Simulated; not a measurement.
**CHN (singlet): correlated methods under varied settings at distance C2–H3 = 1.069 Å**

Aim: run CHN (singlet) at one geometry under a spread of methods and options, and see what each costs and gives.

The runs use an electronic-structure code, Gaussian basis; the settings change from run to run.

16 further runs of the same task are left out: 13 that didn't finish, 3 set aside as unsound or not needed.

### Step 1. The system

The geometry derives from a PBE0/def2-TZVP stationary point (not a proven minimum). One bond is set to the value named and the two fragments are kept rigid.

3 atoms, charge 0, spin multiplicity 1.

Atoms are counted from 1 here; the program's logs count them from 0.

Bond lengths: N1–C2 1.146 Å, C2–H3 1.069 Å. Angles: N1–C2–H3 180.0°.

As a file:

```xyz
3

N     0.00000    0.00000    1.11998
C     0.00000    0.00000   -0.02563
H     0.00000    0.00000   -1.09435
```

### Step 2. CCSD(T) on RHF/cc-pVTZ-DK

The input, in.yaml:

```yaml
crystal:
  periodic: [false, false, false]
  atoms:
    - {symbol: N, position_ang: [0.000000, 0.000000, 1.119979]}
    - {symbol: C, position_ang: [0.000000, 0.000000, -0.025627]}
    - {symbol: H, position_ang: [0.000000, 0.000000, -1.094352]}
basis:
  gaussian: {orbitals: cc-pVTZ-DK}
magnetization: {spin_polarized: false}
correlation: {method: ccsd_t, electrons: all}
```

Launch:

```sh
$ dft run in.yaml --threads 1 --pin off --events-out ev --progress --plain --max-ram 2393MiB
```

The log of the run:

```text
Functional definition: HF
  name "HF"
  cite "Fock, Z. Phys. 61, 126 (1930) doi:10.1007/BF01340294"
  parent pbe
  exchange = exact_x
  correlation = 0
432 factors; integrals over basis functions are off by at most 1.3e-3 eV
mean field evaluation 1: about -2527.5319 eV, gradient 2.8e1 eV
mean field evaluation 2: about -2527.5352 eV, gradient 2.8e1 eV
mean field evaluation 4: about -2529.3419 eV, gradient 2.6e0 eV
mean field evaluation 8: about -2529.3714 eV, gradient 1.4e-4 eV
mean field evaluation 16: about -2529.3678 eV, gradient 1.8e-1 eV
mean field -2529.37143775 eV, -92.9526858678 hartree, gradient 1.6e-6 eV, S^2 0.000000; 0 other end points of the search recorded, 0 dependent functions left out
reference -2529.37143775 eV, -92.9526858678 hartree; 7, 7 occupied and 67, 67 virtual orbitals, 432 factors
second order -10.11366940 eV of doubles, -0.00000000 eV of singles
cycle   1  -9.84775692 eV  change    2.7e-1 eV  update   8.1e-2
cycle   2  -10.17324270 eV  change   -3.3e-1 eV  update   2.5e-2
cycle   3  -10.23973293 eV  change   -6.6e-2 eV  update   1.1e-2
cycle   4  -10.23990637 eV  change   -1.7e-4 eV  update   2.8e-3
cycle   5  -10.24268484 eV  change   -2.8e-3 eV  update   1.1e-3
cycle   6  -10.24329144 eV  change   -6.1e-4 eV  update   2.4e-4
cycle   7  -10.24332492 eV  change   -3.3e-5 eV  update   5.5e-5
cycle   8  -10.24335253 eV  change   -2.8e-5 eV  update   1.4e-5
cycle   9  -10.24335308 eV  change   -5.5e-7 eV  update   3.4e-6
perturbative correction -0.49110482 eV, -0.0180477694 hartree
Total energy: -2540.10589566 eV, -93.3471699198 hartree
Relativity: scalar
```

It took 1.4 s on 1 thread of Arm Neoverse V1, shared host.

From the report: correlation -10.7345 eV; T1 0.012; largest double amplitude 0.09.

### Step 3. CCSDT(Q)/B on RHF/6-31G

Edit in.yaml of step 2 so:

```diff
@@ -7,4 +7,5 @@
 basis:
-  gaussian: {orbitals: cc-pVTZ-DK}
+  gaussian: {orbitals: 6-31G}
 magnetization: {spin_polarized: false}
-correlation: {method: ccsd_t, electrons: all}
+correlation: {method: ccsdt_q_b, electrons: outside_noble_gas, diis_vectors: 1}
+scf: {lower_state_search: off}
```

Same command.

The log of the run, cut to the lines that bear on the results:

```text
Functional definition: HF
  name "HF"
  cite "Fock, Z. Phys. 61, 126 (1930) doi:10.1007/BF01340294"
  parent pbe
[...]
447 factors; integrals over basis functions are off by at most 4.1e-8 eV
[...]
mean field -2525.98148954 eV, -92.8281075690 hartree, gradient 2.7e-6 eV, S^2 0.000000; 0 other end points of the search recorded, 0 dependent functions left out
2 core orbitals not correlated: weight in the atoms' cores, before any rotation towards them, 1.000 or more for the frozen orbitals, at most 0.000 for the correlated occupied ones
reference -2525.98148954 eV, -92.8281075690 hartree; 5, 5 occupied and 13, 13 virtual orbitals, 447 factors
second order -5.71092346 eV of doubles, -0.00000000 eV of singles
cycle   1  -5.43540916 eV  change    2.8e-1 eV  update   8.4e-2
[...]
cycle  24  -5.95541717 eV  change   -5.4e-7 eV  update   2.3e-7
perturbative correction -0.03979795 eV, -0.0014625476 hartree
Total energy: -2531.97670466 eV, -93.0484276610 hartree
Checks for a lower state left out: stability, starts, cluster_reference, orbital_swaps, neighbouring_geometries, increment
```

Run time: 1 s. Hardware: 1 thread of Arm Neoverse V1, shared host.

From the report: correlation -5.9952 eV; T1 0.012; largest double amplitude 0.12.

### Step 4. MRCISD+Q(relaxed)(4,2)/cc-pVDZ

The input, in.yaml:

```yaml
crystal:
  periodic: [false, false, false]
  atoms:
    - {symbol: N, position_ang: [0.000000, 0.000000, 1.119979]}
    - {symbol: C, position_ang: [0.000000, 0.000000, -0.025627]}
    - {symbol: H, position_ang: [0.000000, 0.000000, -1.094352]}
basis:
  gaussian: {orbitals: cc-pVDZ}
correlation: {method: fic_mrcisd_q_relaxed, electrons: outside_noble_gas, active_space: {window: {electrons: 4, orbitals: 2}}}
accuracy: high
```

The command is unchanged.

The log of the run, cut to the lines that bear on the results:

```text
Functional definition: HF
  name "HF"
  cite "Fock, Z. Phys. 61, 126 (1930) doi:10.1007/BF01340294"
  parent pbe
[...]
635 factors; integrals over basis functions are off by at most 2.4e-9 eV
[...]
mean field -2527.49870998 eV, -92.8838643916 hartree, gradient 3.8e-8 eV, S^2 0.000000; 0 other end points of the search recorded, 0 dependent functions left out
reference -2527.49870998 eV, -92.8838643916 hartree; 7, 7 occupied and 26, 26 virtual orbitals, 635 factors
state -2527.49870998 eV, -92.8838643916 hartree
contracted CI cycle   1: correlation 0.00000000 eV, 0.0000000000 hartree, residual 2.58e1 eV
contracted CI cycle   2: correlation -7.07120102 eV, -0.2598618443 hartree, residual 4.30e0 eV
contracted CI cycle   3: correlation -7.34409961 eV, -0.2698906828 hartree, residual 1.24e0 eV
contracted CI cycle   4: correlation -7.37171460 eV, -0.2709055148 hartree, residual 4.66e-1 eV
[...]
contracted CI cycle   7: correlation -7.37646680 eV, -0.2710801551 hartree, residual 1.80e-2 eV
contracted CI cycle   8: correlation -7.37647187 eV, -0.2710803413 hartree, residual 5.16e-3 eV
contracted CI cycle   9: correlation -7.37647232 eV, -0.2710803579 hartree, residual 1.76e-3 eV
contracted CI cycle  10: correlation -7.37647237 eV, -0.2710803598 hartree, residual 5.73e-4 eV
contracted CI cycle  11: correlation -7.37647238 eV, -0.2710803599 hartree, residual 1.48e-4 eV
contracted CI cycle  12: correlation -7.37647238 eV, -0.2710803600 hartree, residual 3.85e-5 eV
contracted CI cycle  13: correlation -7.37647238 eV, -0.2710803600 hartree, residual 1.01e-5 eV
contracted CI cycle  14: correlation -7.37647238 eV, -0.2710803600 hartree, residual 2.50e-6 eV
contracted CI cycle  15: correlation -7.37647238 eV, -0.2710803600 hartree, residual 6.55e-7 eV
state -2527.49870998 eV, -92.8838643916 hartree; corrected -2535.62876438 eV, -93.1826383802 hartree
WARN: 2 active orbitals are nearly empty or full. The corrections depend on them more than the energy does, and are more stable in an active space without them
Total energy: -2535.62876438 eV, -93.1826383802 hartree
```

It took 0.75 s on 1 thread of Arm Neoverse V1, shared host.

From the report: 1 determinant; active occupations 2.00, 2.00. The report marks this result as in doubt.

### Step 5. CCSD(T) on UHF/6-31G

The input, in.yaml:

```yaml
crystal:
  periodic: [false, false, false]
  atoms:
    - {symbol: N, position_ang: [0.000000, 0.000000, 1.119979]}
    - {symbol: C, position_ang: [0.000000, 0.000000, -0.025627]}
    - {symbol: H, position_ang: [0.000000, 0.000000, -1.094352]}
basis:
  gaussian: {orbitals: 6-31G}
magnetization: {spin_polarized: true, initial_magnetization: 0}
correlation: {method: ccsd_t, electrons: all, diis_vectors: 2}
scf: {omitted_lower_state_checks: [cluster_reference]}
output: {forces: true}
```

Launched as before.

The log of the run, cut to the lines that bear on the results:

```text
Functional definition: HF
  name "HF"
  cite "Fock, Z. Phys. 61, 126 (1930) doi:10.1007/BF01340294"
  parent pbe
[...]
291 factors; integrals over basis functions are off by at most 2.2e-4 eV
[...]
a density is far from that of the atoms, so the factors are made again for it
316 factors; integrals over basis functions are off by at most 3.6e-5 eV
[...]
mean field -2525.98148496 eV, -92.8281074006 hartree, gradient 1.7e-6 eV, S^2 0.000000; 3 other end points of the search recorded, 0 dependent functions left out
reference -2525.98148496 eV, -92.8281074006 hartree; 7, 7 occupied and 13, 13 virtual orbitals, 316 factors
second order -5.77558128 eV of doubles, -0.00000000 eV of singles
cycle   1  -5.49291001 eV  change    2.8e-1 eV  update   7.4e-2
[...]
cycle  16  -5.82890170 eV  change   -4.8e-7 eV  update   1.4e-7
perturbative correction -0.18510099 eV, -0.0068023358 hartree
[...]
Total energy: -2531.99548765 eV, -93.0491179229 hartree
Atom 0 at     0.000000     0.000000     1.119979 Å, force     0.000000    -0.000000     4.992977 eV/Å
Atom 1 at     0.000000     0.000000    -0.025627 Å, force    -0.000000     0.000000    -4.824075 eV/Å
Atom 2 at     0.000000     0.000000    -1.094352 Å, force    -0.000000    -0.000000    -0.168901 eV/Å
Dipole moment:    -0.000000    -0.000000    -0.620617 e Å
Checks for a lower state left out: cluster_reference
```

Wall time 1.1 s (1 thread of Arm Neoverse V1, shared host).

From the report: ⟨S²⟩ of the determinant 0.000 (pure singlet: 0.00); correlation -6.0140 eV; T1 0.011; largest double amplitude 0.11.

### Step 6. BCCD on UHF/6-31G

Edit in.yaml of step 5 so:

```diff
@@ -9,4 +9,3 @@
 magnetization: {spin_polarized: true, initial_magnetization: 0}
-correlation: {method: ccsd_t, electrons: all, diis_vectors: 2}
-scf: {omitted_lower_state_checks: [cluster_reference]}
-output: {forces: true}
+correlation: {method: bccd, electrons: outside_noble_gas}
+accuracy: high
```

Same command.

The log of the run, cut to the lines that bear on the results:

```text
Functional definition: HF
  name "HF"
  cite "Fock, Z. Phys. 61, 126 (1930) doi:10.1007/BF01340294"
  parent pbe
[...]
460 factors; integrals over basis functions are off by at most 2.5e-9 eV
[...]
mean field -2525.98148957 eV, -92.8281075699 hartree, gradient 1.1e-8 eV, S^2 0.000000; 2 other end points of the search recorded, 0 dependent functions left out
2 core orbitals not correlated: weight in the atoms' cores, before any rotation towards them, 1.000 or more for the frozen orbitals, at most 0.000 for the correlated occupied ones
reference -2525.98148957 eV, -92.8281075699 hartree; 5, 5 occupied and 13, 13 virtual orbitals, 460 factors
second order -5.71092346 eV of doubles, -0.00000000 eV of singles
cycle   1  -5.43655729 eV  change    2.7e-1 eV  update   7.4e-2
[...]
cycle  21  -5.75357709 eV  change   1.3e-10 eV  update  9.5e-10
Total energy: -2531.73506665 eV, -93.0395476279 hartree
```

Run time: 0.81 s. Hardware: 1 thread of Arm Neoverse V1, shared host.

From the report: ⟨S²⟩ of the determinant 0.000 (pure singlet: 0.00); correlation -5.7536 eV; largest double amplitude 0.11.

### Step 7. CISD/6-31G

Edit in.yaml of step 6 so:

```diff
@@ -8,4 +8,4 @@
   gaussian: {orbitals: 6-31G}
-magnetization: {spin_polarized: true, initial_magnetization: 0}
-correlation: {method: bccd, electrons: outside_noble_gas}
+correlation: {active_space: {ras: {orbitals: [5, 0, 13], electrons: 10, max_holes: 2, max_particles: 2}, fixed_orbitals: true}}
 accuracy: high
+output: {forces: true}
```

The command is unchanged.

The log of the run, cut to the lines that bear on the results:

```text
Functional definition: HF
  name "HF"
  cite "Fock, Z. Phys. 61, 126 (1930) doi:10.1007/BF01340294"
  parent pbe
[...]
460 factors; integrals over basis functions are off by at most 2.5e-9 eV
[...]
mean field -2525.98148957 eV, -92.8281075699 hartree, gradient 2.3e-8 eV, S^2 0.000000; 0 other end points of the search recorded, 0 dependent functions left out
reference -2525.98148957 eV, -92.8281075699 hartree; 7, 7 occupied and 13, 13 virtual orbitals, 460 factors
state -2531.33987134 eV, -93.0250244680 hartree
[...]
Total energy: -2531.33987134 eV, -93.0250244680 hartree
Atom 0 at     0.000000     0.000000     1.119979 Å, force     0.000000     0.000000     3.618490 eV/Å
Atom 1 at     0.000000     0.000000    -0.025627 Å, force    -0.000000    -0.000000    -3.662390 eV/Å
Atom 2 at     0.000000     0.000000    -1.094352 Å, force     0.000000     0.000000     0.043900 eV/Å
Dipole moment:    -0.000000     0.000000    -0.634549 e Å
```

Wall time 0.94 s (1 thread of Arm Neoverse V1, shared host).

From the report: 1,764 determinants.

### Step 8. MRCISD+Q(8,7)/6-31G

The input, in.yaml:

```yaml
crystal:
  periodic: [false, false, false]
  atoms:
    - {symbol: N, position_ang: [0.000000, 0.000000, 1.119979]}
    - {symbol: C, position_ang: [0.000000, 0.000000, -0.025627]}
    - {symbol: H, position_ang: [0.000000, 0.000000, -1.094352]}
basis:
  gaussian: {orbitals: 6-31G}
correlation: {method: fic_mrcisd_q, electrons: all, active_space: {window: {electrons: 8, orbitals: 7}}}
```

The command is unchanged.

The log of the run, cut to the lines that bear on the results:

```text
Functional definition: HF
  name "HF"
  cite "Fock, Z. Phys. 61, 126 (1930) doi:10.1007/BF01340294"
  parent pbe
[...]
291 factors; integrals over basis functions are off by at most 2.2e-4 eV
[...]
a density is far from that of the atoms, so the factors are made again for it
316 factors; integrals over basis functions are off by at most 3.6e-5 eV
[...]
mean field -2525.98148496 eV, -92.8281074006 hartree, gradient 4.0e-6 eV, S^2 0.000000; 1 other end points of the search recorded, 0 dependent functions left out
reference -2525.98148496 eV, -92.8281074006 hartree; 7, 7 occupied and 13, 13 virtual orbitals, 316 factors
state -2529.61134964 eV, -92.9615024671 hartree
contracted CI cycle   1: correlation 0.00000000 eV, 0.0000000000 hartree, residual 1.39e1 eV
contracted CI cycle   2: correlation -2.21404021 eV, -0.0813644770 hartree, residual 2.97e0 eV
contracted CI cycle   3: correlation -2.32150214 eV, -0.0853136299 hartree, residual 8.61e-1 eV
contracted CI cycle   4: correlation -2.33153544 eV, -0.0856823471 hartree, residual 2.70e-1 eV
contracted CI cycle   5: correlation -2.33237529 eV, -0.0857132110 hartree, residual 8.66e-2 eV
contracted CI cycle   6: correlation -2.33245452 eV, -0.0857161227 hartree, residual 2.57e-2 eV
contracted CI cycle   7: correlation -2.33246185 eV, -0.0857163921 hartree, residual 7.21e-3 eV
contracted CI cycle   8: correlation -2.33246244 eV, -0.0857164136 hartree, residual 1.93e-3 eV
contracted CI cycle   9: correlation -2.33246248 eV, -0.0857164151 hartree, residual 5.48e-4 eV
state -2529.61134964 eV, -92.9615024671 hartree; corrected -2532.03068606 eV, -93.0504114407 hartree
Total energy: -2532.03068606 eV, -93.0504114407 hartree
```

Wall time 2 s (1 thread of Arm Neoverse V1, shared host).

From the report: 321 determinants; active occupations 1.99, 1.98, 1.94, 1.94, 0.07, 0.07, 0.02.

### Step 9. CCSD(T) on UHF/def2-mTZVP

The input, in.yaml:

```yaml
crystal:
  periodic: [false, false, false]
  atoms:
    - {symbol: N, position_ang: [0.000000, 0.000000, 1.119979]}
    - {symbol: C, position_ang: [0.000000, 0.000000, -0.025627]}
    - {symbol: H, position_ang: [0.000000, 0.000000, -1.094352]}
basis:
  gaussian: {orbitals: def2-mTZVP}
magnetization: {spin_polarized: true, initial_magnetization: 0}
correlation: {method: ccsd_t, electrons: valence}
accuracy: high
scf: {lower_state_search: full}
```

The command is unchanged.

The log of the run, cut to the lines that bear on the results:

```text
Functional definition: HF
  name "HF"
  cite "Fock, Z. Phys. 61, 126 (1930) doi:10.1007/BF01340294"
  parent pbe
[...]
695 factors; integrals over basis functions are off by at most 3.8e-9 eV
[...]
mean field -2528.03431697 eV, -92.9035475853 hartree, gradient 2.5e-8 eV, S^2 0.000000; 2 other end points of the search recorded, 0 dependent functions left out
2 core orbitals not correlated: weight in the atoms' cores, before any rotation towards them, 1.000 or more for the frozen orbitals, at most 0.000 for the correlated occupied ones
reference -2528.03431697 eV, -92.9035475853 hartree; 5, 5 occupied and 34, 34 virtual orbitals, 695 factors
second order -8.01184587 eV of doubles, -0.00000000 eV of singles
cycle   1  -7.80366485 eV  change    2.1e-1 eV  update   7.9e-2
[...]
cycle  20  -8.18357103 eV  change   2.4e-10 eV  update  8.3e-10
perturbative correction -0.37339660 eV, -0.0137220719 hartree
Total energy: -2536.59128460 eV, -93.2180103455 hartree
```

It took 2.1 s on 1 thread of Arm Neoverse V1, shared host.

From the report: ⟨S²⟩ of the determinant 0.000 (pure singlet: 0.00); correlation -8.5570 eV; T1 0.014; largest double amplitude 0.08.

### Step 10. CCSD on RHF/6-31G

The input, in.yaml:

```yaml
crystal:
  periodic: [false, false, false]
  atoms:
    - {symbol: N, position_ang: [0.000000, 0.000000, 1.119979]}
    - {symbol: C, position_ang: [0.000000, 0.000000, -0.025627]}
    - {symbol: H, position_ang: [0.000000, 0.000000, -1.094352]}
basis:
  gaussian: {orbitals: 6-31G}
magnetization: {spin_polarized: false}
correlation: {method: ccsd, electrons: all}
```

Same command.

The log of the run, cut to the lines that bear on the results:

```text
Functional definition: HF
  name "HF"
  cite "Fock, Z. Phys. 61, 126 (1930) doi:10.1007/BF01340294"
  parent pbe
[...]
291 factors; integrals over basis functions are off by at most 2.2e-4 eV
[...]
a density is far from that of the atoms, so the factors are made again for it
316 factors; integrals over basis functions are off by at most 3.6e-5 eV
[...]
mean field -2525.98148496 eV, -92.8281074006 hartree, gradient 4.0e-6 eV, S^2 0.000000; 1 other end points of the search recorded, 0 dependent functions left out
reference -2525.98148496 eV, -92.8281074006 hartree; 7, 7 occupied and 13, 13 virtual orbitals, 316 factors
second order -5.77558131 eV of doubles, -0.00000000 eV of singles
cycle   1  -5.49291009 eV  change    2.8e-1 eV  update   7.4e-2
[...]
cycle   9  -5.82890116 eV  change    6.1e-6 eV  update   6.5e-6
Total energy: -2531.81038613 eV, -93.0423155674 hartree
```

Run time: 0.28 s. Hardware: 1 thread of Arm Neoverse V1, shared host.

From the report: correlation -5.8289 eV; T1 0.011; largest double amplitude 0.11.

### Step 11. All runs side by side

Where basis and cores are those of an earlier FCI/6-31G run (-2531.9762 eV), and the state is the same kind, the miss against it is given. † marks a result that the program doubts.

```tsv
level	correlated	functions	energy (eV)	from FCI (meV)	time
CCSD(T) on RHF/cc-pVTZ-DK	all	74	-2540.1059		1.4 s
CCSDT(Q)/B on RHF/6-31G	outside noble gas	20	-2531.9767	-0.5	1 s
MRCISD+Q(relaxed)(4,2)/cc-pVDZ †	outside noble gas	33	-2535.6288		0.75 s
CCSD(T) on UHF/6-31G	all	20	-2531.9955		1.1 s
BCCD on UHF/6-31G	outside noble gas	20	-2531.7351	241.1	0.81 s
CISD/6-31G	outside noble gas	20	-2531.3399	636.3	0.94 s
MRCISD+Q(8,7)/6-31G	all	20	-2532.0307		2 s
CCSD(T) on UHF/def2-mTZVP	valence	41	-2536.5913		2.1 s
CCSD on RHF/6-31G	all	20	-2531.8104		0.28 s
```

### Step 12. Results

```
quantity                             value
    runs                                 9
quickest         CCSD on RHF/6-31G, 0.28 s
 slowest  CCSD(T) on UHF/def2-mTZVP, 2.1 s
```

**Reading.** Total energies in different bases, with other cores or another treatment of relativity can't be set against each other. CCSD(T) on UHF/def2-mTZVP took 7 times as long as CCSD on RHF/6-31G; the jobs differ in more than the method. Among the correlated runs with a miss given, it spans -0 to +636 meV.
